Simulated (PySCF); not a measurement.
# sulfur difluoride (SF2): NMR shifts, electronic excitations and K edges in gas and solvents

Aim: compute the NMR shifts, electronic excitations and K edges of sulfur difluoride (SF2) (`FSF`), and see what a dielectric continuum does where one was used.

Computed with PySCF 2.14.0, with density-fitted response routines of our own, on a single molecule, in the gas phase or a continuum. Atoms count from 0, in the outputs and in this text.

**What was measured.**

NIST CCCBDB Release 22 (SRD 101), experimental dipoles reports, for the gas: dipole moment 1.05 D.

How close the calculation comes is told below.

## (1) The molecule as given

3 atoms, charge 0, multiplicity 1; geometry from: GFN2-xTB.

Bonds of the start (Å): F0–S1 1.63, S1–F2 1.63.

## (2) Relaxing the molecule at PBE0-D3(BJ)/def2-SVP

The job: settings as JSON, then the geometry in Å.

```
{"job": {"xc": "PBE0", "basis": "def2-SVP", "d3": "d3bj", "grid": 1, "kind": "geom"}, "charge": 0, "multiplicity": 1}
F     -1.220087    -0.369273    -0.002575
S     -0.001452     0.717476    -0.011652
F      1.233021    -0.350741     0.001674
```

What it wrote:

```text
step   0  E = -597.19329313  max force = 0.020844
step   1  E = -597.19179958  max force = 0.031653
step   2  E = -597.19370741  max force = 0.012852
step   3  E = -597.19398241  max force = 0.000838
step   4  E = -597.19398364  max force = 0.000054
optimisation converged
```

Wall time 2.8 s (1 thread, shared host).

Relaxation path: (the energy doesn't fall at every step)

```csv
step,energy from step 0 (eV),largest force component (eV/Å)
0,0.0000,1.0718
1,0.0406,1.6277
2,-0.0113,0.6609
3,-0.0188,0.0431
4,-0.0188,0.0028
```

Close pairs (by a distance rule), those that changed most:

```csv
bond,before (Å),after (Å),change (Å)
F0–S1,1.633,1.612,-0.021
S1–F2,1.633,1.612,-0.020
```

The end geometry stands in the next job.

```csv
at the end point,value
point group (found at 0.08 Å tolerance),C2v
"rotational constants (GHz, main isotopes)","26.745, 8.805, 6.624"
dipole moment (D),1.41
```

## (3) Shielding tensors: PBE0/pcSseg-1 in chloroform

The job: settings as JSON, then the geometry in Å.

```
{"job": {"kind": "nmr", "xc": "PBE0", "basis": "pcSseg-1", "solvent": "chloroform", "pop": true}, "charge": 0, "multiplicity": 1}
F      0.838452    -0.967762     0.007645
S     -0.626326    -0.294454    -0.002353
F     -0.199910     1.260174    -0.017758
```

Level: GIAO PBE0/pcSseg-1 NMR shielding, non-relativistic, IEF-PCM chloroform.

What it wrote:

```text
coarse grid: 3800 points
cycle   1  E = -597.3634958964  dE =  3.453e-01  |g| = 5.866e-01  |ddm| = 1.802e+00
cycle   2  E = -597.2872059210  dE =  7.629e-02  |g| = 9.197e-01  |ddm| = 8.109e-01
cycle   3  E = -597.4197349295  dE = -1.325e-01  |g| = 5.061e-02  |ddm| = 4.876e-01
cycle   4  E = -597.4201448056  dE = -4.099e-04  |g| = 9.759e-03  |ddm| = 4.108e-02
cycle   5  E = -597.4201609001  dE = -1.609e-05  |g| = 1.414e-03  |ddm| = 8.692e-03
cycle   6  E = -597.4201612136  dE = -3.135e-07  |g| = 1.878e-04  |ddm| = 1.481e-03
final grid: 34960 points
cycle   7  E = -597.4514724895  dE = -1.406e-05  |g| = 1.539e-03  |ddm| = 1.004e-02
cycle   8  E = -597.4514727499  dE = -2.604e-07  |g| = 9.557e-04  |ddm| = 2.235e-03
cycle   9  E = -597.4514728925  dE = -1.425e-07  |g| = 2.544e-04  |ddm| = 1.017e-03
cycle  10  E = -597.4514729005  dE = -7.994e-09  |g| = 1.107e-04  |ddm| = 1.645e-04
cycle  11  E = -597.4514729023  dE = -1.819e-09  |g| = 1.204e-05  |ddm| = 5.480e-05
cycle  12  E = -597.4514729023  dE = -1.671e-11  |g| = 7.088e-06  |ddm| = 9.069e-06
converged SCF energy = -597.4514729023

GIAO shielding tensors (ppm)
atom      isotropic    diamagn.    paramagn.     s11        s22        s33       span
  0 F      361.549     472.842    -111.293      9.705    108.287    966.654    956.949
  1 S     -916.798    1047.166   -1963.964  -1850.960   -806.628    -92.805   1758.155
  2 F      361.482     472.842    -111.360      9.661    108.217    966.568    956.907
```

Run time: 1.7 s. Hardware: 1 thread, shared host.

The references, computed at this level on geometries of the same kind, shield at (ppm): ¹⁹F CFCl3 179.6, ³³S CS2 495. Their shielding less the atom's gives the shift. The references are single molecules in the same continuum, so shifts against H2O, NH3, PH3, H3PO4 or CFCl3 are not on the usual liquid scales and can be off by tens of ppm. Atoms listed in one row are averaged.

```csv
atoms,environment,σ (ppm),δ (ppm)
"F0, F2",fluorine bonded to S,361.5,-181.9
S1,sulfur bonded to 2 F,-917,1412
```

Charges from the same density, by scheme (e):

```csv
atoms,Mulliken,IAO,Hirshfeld,ESP fit
"F0, F2",-0.35,-0.40,-0.13,-0.15
S1,0.69,0.81,0.26,0.29
```

Mayer bond orders: F0–S1 0.91, S1–F2 0.91.

## (4) Ultraviolet spectrum: wB97X-D/def2-SVPD

The job: settings as JSON, then the geometry in Å.

```
{"job": {"kind": "uv", "xc": "wB97X-D", "basis": "def2-SVPD", "dynamic": true, "nstates": 6, "ntriplets": 0}, "charge": 0, "multiplicity": 1}
F      0.838452    -0.967762     0.007645
S     -0.626326    -0.294454    -0.002353
F     -0.199910     1.260174    -0.017758
```

Level: TDDFT wB97X-D/def2-SVPD, vertical, gas phase, core orbitals frozen in the response.

What it wrote:

```text
coarse grid: 3800 points
cycle   1  E = -597.3688738375  dE =  2.655e-01  |g| = 5.595e-01  |ddm| = 1.899e+00
cycle   2  E = -597.3575654356  dE =  1.131e-02  |g| = 6.616e-01  |ddm| = 7.932e-01
cycle   3  E = -597.4295551647  dE = -7.199e-02  |g| = 7.194e-02  |ddm| = 4.179e-01
cycle   4  E = -597.4303830646  dE = -8.279e-04  |g| = 6.570e-03  |ddm| = 5.069e-02
cycle   5  E = -597.4304040835  dE = -2.102e-05  |g| = 1.135e-03  |ddm| = 9.657e-03
cycle   6  E = -597.4304047804  dE = -6.969e-07  |g| = 2.944e-04  |ddm| = 2.102e-03
final grid: 34960 points
cycle   7  E = -597.4899617386  dE = -4.058e-05  |g| = 8.787e-03  |ddm| = 3.966e-02
cycle   8  E = -597.4899566935  dE =  5.045e-06  |g| = 1.089e-02  |ddm| = 1.114e-02
cycle   9  E = -597.4899751361  dE = -1.844e-05  |g| = 4.396e-04  |ddm| = 5.838e-03
cycle  10  E = -597.4899752141  dE = -7.801e-08  |g| = 1.667e-04  |ddm| = 9.204e-04
cycle  11  E = -597.4899752262  dE = -1.205e-08  |g| = 2.533e-05  |ddm| = 3.061e-04
cycle  12  E = -597.4899752266  dE = -4.080e-10  |g| = 1.608e-05  |ddm| = 6.689e-05
converged SCF energy = -597.4899752266

Static polarisability (au): isotropic 23.515, principal 21.194 23.224 26.128

Singlet excitations
state   eV       nm        f      main configurations
  1   3.4676    357.6   0.00000   H->L 0.98
  2   4.6873    264.5   0.00344   H->L+1 0.97
  3   7.2457    171.1   0.08806   H->L+2 0.98
  4   8.4194    147.3   0.03269   H->L+3 0.99
  5   8.5186    145.5   0.00000   H->L+4 0.96
  6   8.5660    144.7   0.00436   H->L+5 0.94
```

It took 2.2 s on 1 thread, shared host.

Frontier orbitals and where they lie:

```csv
orbital,eV,atoms
HOMO−3,-15.33,"F0 48 %, F2 48 %, S1 4 %"
HOMO−2,-14.93,"F0 49 %, F2 49 %"
HOMO−1,-14.39,"S1 36 %, F2 32 %, F0 32 %"
HOMO,-9.50,"S1 69 %, F2 15 %, F0 15 %"
LUMO,-0.20,"S1 70 %, F0 15 %, F2 15 %"
LUMO+1,0.59,"S1 65 %, F2 17 %, F0 17 %"
LUMO+2,2.32,"S1 88 %, F0 6 %, F2 6 %"
```

With each of the 6 states as a Gaussian band of 0.4 eV half-width at 1/e, the curve within the window shown has maxima at 265 nm (ε 140), 171 nm (ε 3,600), 147 nm (ε 1,500) L/(mol cm). Beyond the last state computed it falls off for lack of states. The curve at chosen wavelengths:

(nm, ε (L/mol/cm)): (140, 481), (152, 967), (163, 1553), (175, 3071), (187, 349), (198, 9), (210, 0), (222, 1), (233, 11), (245, 57), (257, 123), (268, 136), (280, 92), (292, 42), (304, 14), (315, 4), (327, 1), (339, 0), (350, 0), (362, 0), (374, 0), (385, 0), (397, 0), (409, 0), (420, 0), (432, 0)

Ground-state properties from the same run:

```csv
property,computed,measured
dipole moment (D),1.19,1.05
polarisability (Å³),3.48,–
HOMO–LUMO gap (eV),9.30,–
−ε(HOMO) (eV),9.50,–
C6 with itself (au),256,–
```

Measured: gas; NIST CCCBDB Release 22 (SRD 101), experimental dipoles.

## (5) Ultraviolet spectrum: wB97X-D/def2-SVPD in chloroform

The job: settings as JSON, then the geometry in Å.

```
{"job": {"kind": "uv", "xc": "wB97X-D", "basis": "def2-SVPD", "solvent": "chloroform", "nstates": 6, "ntriplets": 0}, "charge": 0, "multiplicity": 1}
F      0.838452    -0.967762     0.007645
S     -0.626326    -0.294454    -0.002353
F     -0.199910     1.260174    -0.017758
```

Method: TDDFT wB97X-D/def2-SVPD, vertical, IEF-PCM chloroform (non-equilibrium linear response), core orbitals frozen in the response.

What it wrote:

```text
coarse grid: 3800 points
cycle   1  E = -597.3732240981  dE =  2.612e-01  |g| = 5.493e-01  |ddm| = 1.899e+00
cycle   2  E = -597.3688342610  dE =  4.390e-03  |g| = 6.206e-01  |ddm| = 7.764e-01
cycle   3  E = -597.4314844561  dE = -6.265e-02  |g| = 7.017e-02  |ddm| = 3.962e-01
cycle   4  E = -597.4322593473  dE = -7.749e-04  |g| = 6.261e-03  |ddm| = 4.860e-02
cycle   5  E = -597.4322791922  dE = -1.984e-05  |g| = 1.064e-03  |ddm| = 9.629e-03
cycle   6  E = -597.4322798469  dE = -6.546e-07  |g| = 2.839e-04  |ddm| = 2.053e-03
final grid: 34960 points
cycle   7  E = -597.4918872944  dE = -4.153e-05  |g| = 8.712e-03  |ddm| = 4.007e-02
cycle   8  E = -597.4918837211  dE =  3.573e-06  |g| = 1.046e-02  |ddm| = 1.097e-02
cycle   9  E = -597.4919005807  dE = -1.686e-05  |g| = 4.562e-04  |ddm| = 5.601e-03
cycle  10  E = -597.4919006809  dE = -1.001e-07  |g| = 1.670e-04  |ddm| = 1.061e-03
cycle  11  E = -597.4919006952  dE = -1.437e-08  |g| = 2.760e-05  |ddm| = 3.529e-04
cycle  12  E = -597.4919006957  dE = -5.194e-10  |g| = 1.426e-05  |ddm| = 7.777e-05
converged SCF energy = -597.4919006957

Static polarisability (au): isotropic 27.485, principal 25.134 26.938 30.384

Singlet excitations
state   eV       nm        f      main configurations
  1   3.5203    352.2   0.00000   H->L 0.98
  2   4.6819    264.8   0.00529   H->L+1 0.97
  3   7.2223    171.7   0.10276   H->L+2 0.97
  4   8.3551    148.4   0.03778   H->L+3 0.99
  5   8.5046    145.8   0.00000   H->L+4 0.96
  6   8.5220    145.5   0.01217   H->L+5 0.94
```

It took 1.8 s on 1 thread, shared host.

In short: HOMO -9.40 eV, LUMO -0.02 eV; lowest singlet 3.52 eV.

## (6) Core excitations: BHandHLYP/def2-SVPD+aug-pcX-1

The job: settings as JSON, then the geometry in Å.

```
{"job": {"kind": "xas", "xc": "BHandHLYP", "basis": {"default": "aug-pcX-1", "H": "pcseg-1", "S": "def2-SVPD"}}, "charge": 0, "multiplicity": 1}
F      0.838452    -0.967762     0.007645
S     -0.626326    -0.294454    -0.002353
F     -0.199910     1.260174    -0.017758
```

Level: core-valence-separated TDA BHandHLYP/aug-pcX-1 H:pcseg-1 S:def2-SVPD, K edges, non-relativistic, gas phase.

What it wrote:

```text
coarse grid: 3800 points
cycle   1  E = -597.5094575631  dE =  2.623e-01  |g| = 5.629e-01  |ddm| = 1.832e+00
cycle   2  E = -597.4921428039  dE =  1.731e-02  |g| = 6.940e-01  |ddm| = 7.273e-01
cycle   3  E = -597.5659632178  dE = -7.382e-02  |g| = 6.002e-02  |ddm| = 3.810e-01
cycle   4  E = -597.5665181525  dE = -5.549e-04  |g| = 9.161e-03  |ddm| = 5.022e-02
cycle   5  E = -597.5665425471  dE = -2.439e-05  |g| = 1.028e-03  |ddm| = 9.479e-03
cycle   6  E = -597.5665431711  dE = -6.240e-07  |g| = 2.763e-04  |ddm| = 2.140e-03
final grid: 34960 points
cycle   7  E = -597.5875929186  dE = -3.170e-05  |g| = 2.389e-03  |ddm| = 5.247e-03
cycle   8  E = -597.5875926239  dE =  2.947e-07  |g| = 2.501e-03  |ddm| = 2.028e-03
cycle   9  E = -597.5875934826  dE = -8.587e-07  |g| = 2.865e-04  |ddm| = 1.272e-03
cycle  10  E = -597.5875934951  dE = -1.246e-08  |g| = 2.274e-05  |ddm| = 1.588e-04
cycle  11  E = -597.5875934952  dE = -1.666e-10  |g| = 1.250e-05  |ddm| = 2.657e-05
converged SCF energy = -597.5875934952

F K edge
   eV          f      from atoms
  682.771   0.04203   F0 F2
  682.773   0.03669   F2 F0
  685.217   0.01543   F2 F0
  685.217   0.00799   F0 F2
  688.131   0.00441   F0 F2
  688.131   0.00388   F2 F0
  689.683   0.00261   F0 F2
  689.683   0.00177   F2 F0
  689.714   0.00021   F0 F2
  689.714   0.00552   F2 F0
  690.165   0.00087   F0
  690.165   0.00087   F2
```

Wall time 1.1 s (1 thread, shared host).

## (7) Side by side: electronic excitations

Excitations and ground-state properties, with basis size and wall time:

```csv
run,lowest singlet (eV),brightest (eV),f,gap (eV),α (Å³),μ (D),functions,time
wB97X-D/def2-SVPD,3.47,7.25,0.088,9.30,3.48,1.19,73,2.2 s
wB97X-D/def2-SVPD in chloroform,3.52,7.22,0.103,9.37,4.07,1.40,73,1.8 s
```

## (8) Summary of results

| quantity | value |
| --- | --- |
| point group | C2v |
| rotational constants (main isotopes) | 26.74, 8.80, 6.62 GHz |
| ¹⁹F shifts against CFCl3 (PBE0/pcSseg-1, chloroform, means over atoms taken as alike) | -181.9 ppm |
| ³³S shifts against CS2 (PBE0/pcSseg-1, chloroform) | 1412 ppm |
| lowest singlet (wB97X-D/def2-SVPD) | 3.47 eV (358 nm), f = 0.000 |
| brightest single state of those computed | state 3, 7.25 eV, f = 0.088 |
| F K edge | first line 682.77 eV, strongest 682.77 eV (f = 0.042) |
| range of the lowest singlet | 3.47 to 3.52 eV |

In words: The optimisation took 4 steps and gained 0.019 eV; among the close pairs (by a distance rule), F0–S1 changed most, from 1.633 to 1.612 Å. At PBE0/pcSseg-1: The largest span, 1758 ppm, is at S1, where the paramagnetic term is -1964 ppm. The first singlet state (HOMO→LUMO 0.98) lies at 3.47 eV and is dark; of the 6 states computed, the strongest absorption comes from state 3 at 7.25 eV. The dipole moment, 1.19 D, compares with 1.05 D measured. At the F edge the strongest single line lifts a 1s electron of F0 and F2 into several orbitals, led by LUMO (weight 0.43), and it is the first line. Absolute edge energies from this method are off by several eV; spacings are better. The lowest singlet runs from 3.47 eV (wB97X-D/def2-SVPD) to 3.52 eV (wB97X-D/def2-SVPD in chloroform), while the orbital gap spans 9.30 to 9.37 eV. The lowest state need not be the same one in every run.
